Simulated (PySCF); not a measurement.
# C4N2 (2-butynedinitrile): M06-2X/cc-pVDZ

What is the energy change on altering one bond length of C4N2 (2-butynedinitrile) at M06-2X/cc-pVDZ? 

Program for the calculation: PySCF 2.14.0.

1 further run of the same task is left out (set aside as unsound or not needed).

## Step 1: The structure to begin with

C4N2: 6 atoms, total charge 0, spin state singlet. SMILES: `N#CC#CC#N`. Geometry: relaxed at GFN2-xTB.

Bond lengths: N1–C2 1.149 Å, C2–C3 1.359 Å, C3–C4 1.215 Å, C4–C5 1.359 Å, C5–N6 1.149 Å. Angles: N1–C2–C3 179.7°, C2–C3–C4 179.5°, C3–C4–C5 179.3°, C4–C5–N6 179.9°.

## Step 2: The energy at M06-2X/cc-pVDZ

Input file run.py:

```python
from pyscf import gto, dft

molecule = gto.M(
    atom=[
    ('N', (0.017410, -3.015110, 0.784650)),
    ('C', (0.011690, -1.902480, 0.497960)),
    ('C', (0.004600, -0.587980, 0.153080)),
    ('C', (-0.008180, 0.589410, -0.147320)),
    ('C', (-0.011200, 1.903060, -0.495720)),
    ('N', (-0.014320, 3.013100, -0.792650)),
],
    max_memory=1860,
    spin=0,
    basis='cc-pvdz',
    verbose=3,
    charge=0,
)

mf = dft.RKS(molecule, xc='m06-2x')
mf.conv_tol = 1e-10
mf.grids.level = 5
mf.kernel()
if not mf.converged:
    mf = mf.newton().run(mf.mo_coeff, mf.mo_occ)

e_tot = mf.e_tot
print(f'total energy: {e_tot:.8f} hartree')
```

Started as:

```console
$ OMP_NUM_THREADS=1 python run.py
```

Output:

```text
converged SCF energy = -261.74156810242
total energy: -261.74156810 hartree
```

Wall time 42 s (1 thread of Intel Xeon at 2.70GHz, shared host); peak memory 0.46 GiB.

## Step 3: The distorted shape at the same level

Input file geometry.xyz:

```xyz
6

N      0.017878    -3.181585     0.829181
C      0.012158    -2.068955     0.542491
C      0.005068    -0.754455     0.197611
C     -0.007712     0.422935    -0.102789
C     -0.010732     1.736585    -0.451189
N     -0.014320     3.013100    -0.792650
```

Input file calc.py:

```python
from pyscf import gto, dft

mol = gto.M(
    atom='geometry.xyz',
    charge=0,
    max_memory=1860,
    verbose=4,
    basis='cc-pvdz',
)

calc0 = dft.RKS(mol, xc='m06-2x')
calc0.grids.level = 5
calc0.conv_tol = 1e-10
calc0.kernel()
if not calc0.converged:
    calc0 = calc0.newton().run(calc0.mo_coeff, calc0.mo_occ)

e_tot = calc0.e_tot
print(f'total energy: {e_tot:.8f} hartree')
```

Started as:

```console
$ OMP_NUM_THREADS=1 python calc.py
```

Output:

```text
PySCF version 2.14.0

[INPUT] num. atoms = 6
[INPUT] num. electrons = 38
[INPUT] charge = 0
[INPUT] spin (= nelec alpha-beta = 2S) = 0
[INPUT] symmetry False subgroup None
[INPUT] Mole.unit = angstrom
[INPUT] Symbol           X                Y                Z      unit          X                Y                Z       unit  Magmom
[INPUT]  1 N      0.017878000000  -3.181585000000   0.829181000000 AA    0.033784523655  -6.012324292024   1.566924997693 Bohr   0.0
[INPUT]  2 C      0.012158000000  -2.068955000000   0.542491000000 AA    0.022975290222  -3.909758314050   1.025159415041 Bohr   0.0
[INPUT]  3 C      0.005068000000  -0.754455000000   0.197611000000 AA    0.009577131999  -1.425713323309   0.373430669201 Bohr   0.0
[INPUT]  4 C     -0.007712000000   0.422935000000  -0.102789000000 AA   -0.014573567873   0.799231318493  -0.194243058618 Bohr   0.0
[INPUT]  5 C     -0.010732000000   1.736585000000  -0.451189000000 AA   -0.020280540769   3.281670042028  -0.852623640416 Bohr   0.0
[INPUT]  6 N     -0.014320000000   3.013100000000  -0.792650000000 AA   -0.027060878104   5.693933785927  -1.497891412636 Bohr   0.0

nuclear repulsion = 141.00046067217
number of shells = 30
number of NR pGTOs = 156
number of NR cGTOs = 84
basis = cc-pvdz
ecp = {}

******** <class 'pyscf.dft.rks.RKS'> ********
method = RKS
initial guess = minao
damping factor = 0
level_shift factor = 0
DIIS = <class 'pyscf.scf.diis.CDIIS'>
diis_start_cycle = 1
diis_space = 8
diis_damp = 0
SCF conv_tol = 1e-10
SCF conv_tol_grad = None
SCF max_cycles = 50
direct_scf = True
direct_scf_tol = 1e-13
XC library pyscf.dft.libxc version 7.0.0
    S. Lehtola, C. Steigemann, M. J.T. Oliveira, and M. A.L. Marques.,  SoftwareX 7, 1–5 (2018)
XC functionals = m06-2x
    Y. Zhao and D. G. Truhlar.,  Theor. Chem. Acc. 120, 215 (2008)
    Y. Zhao and D. G. Truhlar.,  Theor. Chem. Acc. 120, 215 (2008)
radial grids:
    Treutler-Ahlrichs [JCP 102, 346 (1995); DOI:10.1063/1.469408] (M4) radial grids

becke partition: Becke, JCP 88, 2547 (1988); DOI:10.1063/1.454033
pruning grids: <function nwchem_prune>
grids dens level: 5
symmetrized grids: False
atomic radii adjust function: <function treutler_atomic_radii_adjust>
small_rho_cutoff = 0
Set gradient conv threshold to 1e-05
Initial guess from minao.
tot grids = 256144
init E= -262.656233070975
  HOMO = -0.296134275931541  LUMO = -0.119422320564084  gap/eV = 4.80858
cycle= 1 E= -261.605975749545  delta_E= 1.05  |g|= 0.555  |ddm|= 3.98
  HOMO = -0.392035972614443  LUMO = -0.131064981576633  gap/eV = 7.10138
cycle= 2 E= -261.327730010905  delta_E= 0.278  |g|= 1.25  |ddm|=  2.5
  HOMO = -0.383596524673271  LUMO = -0.113396583997991  gap/eV = 7.35251
cycle= 3 E= -261.694125773963  delta_E= -0.366  |g|= 0.138  |ddm|= 1.41
  HOMO = -0.370002025799897  LUMO = -0.0985458041978923  gap/eV = 7.38670
cycle= 4 E= -261.695175135079  delta_E= -0.00105  |g|= 0.127  |ddm|= 0.245
  HOMO = -0.369995137525583  LUMO = -0.0952072518919187  gap/eV = 7.47736
cycle= 5 E= -261.69886183912  delta_E= -0.00369  |g|= 0.0225  |ddm|= 0.16
  HOMO = -0.371617069567992  LUMO = -0.0959027417919576  gap/eV = 7.50257
cycle= 6 E= -261.69898121933  delta_E= -0.000119  |g|= 0.00707  |ddm|= 0.0338
  HOMO = -0.372031913036705  LUMO = -0.0962460985647331  gap/eV = 7.50451
cycle= 7 E= -261.698992148439  delta_E= -1.09e-05  |g|= 0.00382  |ddm|= 0.0106
  HOMO = -0.372075347908735  LUMO = -0.0962524732537673  gap/eV = 7.50552
cycle= 8 E= -261.698995696646  delta_E= -3.55e-06  |g|= 0.00133  |ddm|= 0.00444
  HOMO = -0.371967487173701  LUMO = -0.0961381620522714  gap/eV = 7.50570
cycle= 9 E= -261.698996171112  delta_E= -4.74e-07  |g|= 0.000205  |ddm|= 0.00145
  HOMO = -0.371989749553911  LUMO = -0.096151375292335  gap/eV = 7.50594
cycle= 10 E= -261.698996181533  delta_E= -1.04e-08  |g|= 4.32e-05  |ddm|= 0.000296
  HOMO = -0.371988296749631  LUMO = -0.096150359938426  gap/eV = 7.50593
cycle= 11 E= -261.698996181975  delta_E= -4.42e-10  |g|= 1.66e-05  |ddm|= 9.14e-05
  HOMO = -0.371988648245685  LUMO = -0.0961509367269868  gap/eV = 7.50593
cycle= 12 E= -261.698996182033  delta_E= -5.83e-11  |g|= 9.37e-06  |ddm|= 4.09e-05
  HOMO = -0.371988382732235  LUMO = -0.0961503530182432  gap/eV = 7.50594
Extra cycle  E= -261.698996181941  delta_E= 9.23e-11  |g|= 2.2e-05  |ddm|= 3.3e-05
converged SCF energy = -261.698996181941
total energy: -261.69899618 hartree
```

Run time: 36 s. Hardware: 1 thread of Intel Xeon at 2.70GHz, shared host; peak memory 0.46 GiB.

## Step 4: Results

At M06-2X/cc-pVDZ:

```
                                                         quantity          value
                                        first shape: total energy  -261.74157 Eh
                                       first shape: dipole moment         0.01 D
                                         first shape: HOMO energy      -10.47 eV
                                         first shape: LUMO energy       -2.10 eV
                                       first shape: HOMO–LUMO gap        8.36 eV
                                    distorted shape: total energy  -261.69900 Eh
                                   distorted shape: dipole moment         0.11 D
                                     distorted shape: HOMO energy      -10.12 eV
                                     distorted shape: LUMO energy       -2.62 eV
                                   distorted shape: HOMO–LUMO gap        7.51 eV
energy change with the C5–N6 bond stretched from 1.149 to 1.321 Å       1.158 eV
```

What this shows: With the C5–N6 bond stretched from 1.149 to 1.321 Å the energy rises by 1.16 eV (112 kJ/mol). The first shape isn't relaxed at this level, so the change isn't measured from a minimum. Mulliken charges (first shape) run from -0.30 on C2 to +0.33 on C3; they depend strongly on the basis. Mulliken charges (distorted shape) run from -0.32 on C5 to +0.38 on C3.
